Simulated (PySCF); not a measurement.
# UPBE0/ccECP-cc-pVDZ (core potential) run of NH (imidogen)

What is the vertical ionisation energy of NH (imidogen) at UPBE0/ccECP-cc-pVDZ (core potential)? Input form: a Python script.

Program for the calculation: PySCF 2.14.0.

9 further runs of the same task are left out: 2 that didn't finish, 7 set aside as unsound or not needed.

**1. Starting point**

NH has 2 atoms, charge 0, and is taken as a triplet. As SMILES, `[NH]`. The bond length is the measured one.

Bond lengths: N1–H2 1.036 Å.

**2. The energy at UPBE0/ccECP-cc-pVDZ (core potential)**

The input, run.py:

```python
from pyscf import gto, dft

mol = gto.Mole()
mol.atom = [
    ('N', (0.000000, 0.000000, 0.000000)),
    ('H', (0.000000, 0.000000, 1.036210)),
]
mol.verbose = 3
mol.basis = 'ccecp-cc-pvdz'
mol.spin = 2
mol.ecp = {'N': 'ccecp', 'H': 'ccecp'}
mol.max_memory = 1860
mol.build()

myscf = dft.UKS(mol)
myscf.xc = 'pbe0'
myscf.grids.level = 5
myscf.conv_tol = 1e-10
myscf.kernel()
if not myscf.converged:
    myscf = myscf.newton().run(myscf.mo_coeff, myscf.mo_occ)

e_final = myscf.e_tot
print('E = %.10f Eh' % e_final)
```

Started as:

```
$ OMP_NUM_THREADS=1 python run.py
```

Log:

```text
WARN: HOMO -0.260866705895456 >= LUMO -0.260866705895459

converged SCF energy = -10.389151637464  <S^2> = 2.0055488  2S+1 = 3.0036969
E = -10.3891516375 Eh
```

It took 1.4 s on 1 thread of Arm Neoverse V2, shared host; peak memory 0.17 GiB.

**3. The doublet cation, same level**

The input, run.py:

```python
from pyscf import gto, dft

system = gto.M(
    atom='''
N      0.000000     0.000000     0.000000
H      0.000000     0.000000     1.958153
''',
    basis='ccecp-cc-pvdz',
    charge=1,
    verbose=4,
    ecp={'N': 'ccecp', 'H': 'ccecp'},
    unit='bohr',
    spin=1,
    max_memory=1860,
)

mf = dft.UKS(system)
mf.xc = 'pbe0'
mf.conv_tol = 1e-10
mf.grids.level = 5
mf.kernel()
if not mf.converged:
    mf = mf.newton().run(mf.mo_coeff, mf.mo_occ)

e_final = mf.e_tot
print(f'total energy: {e_final:.8f} hartree')
```

Started as:

```
$ OMP_NUM_THREADS=1 python run.py
```

Log:

```text
PySCF version 2.14.0

[INPUT] num. atoms = 2
[INPUT] num. electrons = 5
[INPUT] charge = 1
[INPUT] spin (= nelec alpha-beta = 2S) = 1
[INPUT] symmetry False subgroup None
[INPUT] Mole.unit = bohr
[INPUT] Symbol           X                Y                Z      unit          X                Y                Z       unit  Magmom
[INPUT]  1 N      0.000000000000   0.000000000000   0.000000000000 AA    0.000000000000   0.000000000000   0.000000000000 Bohr   0.0
[INPUT]  2 H      0.000000000000   0.000000000000   1.036209943095 AA    0.000000000000   0.000000000000   1.958153000000 Bohr   0.0

nuclear repulsion = 2.55342662192382
number of shells = 8
number of NR pGTOs = 57
number of NR cGTOs = 18
basis = ccecp-cc-pvdz
ecp = {'N': 'ccecp', 'H': 'ccecp'}

******** <class 'pyscf.dft.uks.UKS'> ********
method = UKS
initial guess = minao
damping factor = 0
level_shift factor = 0
DIIS = <class 'pyscf.scf.diis.CDIIS'>
diis_start_cycle = 1
diis_space = 8
diis_damp = 0
SCF conv_tol = 1e-10
SCF conv_tol_grad = None
SCF max_cycles = 50
direct_scf = True
direct_scf_tol = 1e-13
number electrons alpha = 3  beta = 2
XC library pyscf.dft.libxc version 7.0.0
    S. Lehtola, C. Steigemann, M. J.T. Oliveira, and M. A.L. Marques.,  SoftwareX 7, 1–5 (2018)
XC functionals = pbe0
radial grids:
    Treutler-Ahlrichs [JCP 102, 346 (1995); DOI:10.1063/1.469408] (M4) radial grids

becke partition: Becke, JCP 88, 2547 (1988); DOI:10.1063/1.454033
pruning grids: <function nwchem_prune>
grids dens level: 5
symmetrized grids: False
atomic radii adjust function: <function treutler_atomic_radii_adjust>
small_rho_cutoff = 0
Set gradient conv threshold to 1e-05
tot grids = 65656
init E= -10.1388060960708

[... the frontier-level lines of each cycle are left out ...]



cycle= 1 E= -9.82467451214852  delta_E= 0.314  |g|= 0.309  |ddm|= 1.61
cycle= 2 E= -9.87040486776599  delta_E= -0.0457  |g|= 0.144  |ddm|= 1.02
cycle= 3 E= -9.88146945449613  delta_E= -0.0111  |g|= 0.0127  |ddm|= 0.363
cycle= 4 E= -9.88156987075455  delta_E= -0.0001  |g|= 0.00243  |ddm|= 0.0343
cycle= 5 E= -9.88157428012041  delta_E= -4.41e-06  |g|= 0.000445  |ddm|= 0.00722
cycle= 6 E= -9.8815746109852  delta_E= -3.31e-07  |g|= 0.000148  |ddm|= 0.00209
cycle= 7 E= -9.88157473383477  delta_E= -1.23e-07  |g|= 9.99e-05  |ddm|= 0.00125
cycle= 8 E= -9.88157481806063  delta_E= -8.42e-08  |g|= 9.97e-05  |ddm|= 0.000879
cycle= 9 E= -9.88157474907029  delta_E= 6.9e-08  |g|= 9.94e-05  |ddm|= 0.00072
cycle= 10 E= -9.88156934756218  delta_E= 5.4e-06  |g|= 0.000568  |ddm|= 0.122
cycle= 11 E= -9.88156995446242  delta_E= -6.07e-07  |g|= 0.000627  |ddm|= 0.0153
cycle= 12 E= -9.88156990226366  delta_E= 5.22e-08  |g|= 0.000645  |ddm|= 0.000772
cycle= 13 E= -9.88156910112662  delta_E= 8.01e-07  |g|= 0.000152  |ddm|= 0.0395
cycle= 14 E= -9.88156911505075  delta_E= -1.39e-08  |g|= 7.33e-05  |ddm|= 0.00298
cycle= 15 E= -9.8815691139876  delta_E= 1.06e-09  |g|= 4.94e-06  |ddm|= 0.00257
cycle= 16 E= -9.88156911398199  delta_E= 5.61e-12  |g|= 4.01e-07  |ddm|= 0.000185
Extra cycle  E= -9.88156911398208  delta_E= -8.88e-14  |g|= 1.1e-07  |ddm|= 8.88e-07
converged SCF energy = -9.88156911398208  <S^2> = 0.75231166  2S+1 = 2.0023103
total energy: -9.88156911 hartree
```

Run time: 1.9 s. Hardware: 1 thread of Arm Neoverse V2, shared host; peak memory 0.17 GiB.

**4. What came out**

Level: UPBE0/ccECP-cc-pVDZ (core potential).

```
                                          quantity         value
                          triplet NH: total energy  -10.38915 Eh
                         triplet NH: dipole moment        1.58 D
    triplet NH: HOMO energy (highest over α and β)      -9.62 eV
     triplet NH: LUMO energy (lowest over α and β)      -1.80 eV
                                  triplet NH: ⟨S²⟩         2.006
                      doublet cation: total energy   -9.88157 Eh
doublet cation: HOMO energy (highest over α and β)     -22.86 eV
 doublet cation: LUMO energy (lowest over α and β)     -17.76 eV
                              doublet cation: ⟨S²⟩         0.752
vertical ionisation energy (to the doublet cation)     13.812 eV
```

Removing an electron at fixed nuclei costs 13.81 eV (1333 kJ/mol).
